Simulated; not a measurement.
In DFT-PBE with PAW potentials, Pb in the fcc (Cu type) structure (Fm-3m) relaxes to a = 5.041 Å. Pb has 12 nearest neighbours from 3.56 Å (cuboctahedral).

Electronic character: metallic (no gap).

An equation-of-state fit gives a bulk modulus of 39.6 GPa. The relaxed-ion elastic constants in GPa are C11 = 47.2, C12 = 35.5, C44 = 16.3. The elastic constants imply a Debye temperature near 106 K.

Measured, for comparison: a (Å) 4.902 [static lattice; 0 K; as given in Gábor I. Csonka, John P. Perdew, Adrienn Ruzsinszky et al., Physical Review B (2009), arXiv:0903.4037] against 5.041; B₀ (GPa) 47.0 [static lattice; 0 K; as given in H. Levämäki, M. P. J. Punkkinen, K. Kokko et al., Physical Review B (2014), arXiv:1402.3671] against 39.6; C11 (GPa) 50.0 [temperature not stated; as given in Tobias Brink, Lena Langenohl, Hanna Bishara et al., Physical review. B. (2023), arXiv:2211.14170] against 47.2. The calculation is for a static lattice.

Symmetry was held in the PBE relaxation. As this level gives no gap, shear constants depend on the k-mesh and smearing (Fermi–Dirac, 0.1 eV here). Scalar-relativistic: spin–orbit coupling is off unless named, which matters more the heavier the elements.

Potentials: the later of the program's two PAW sets.
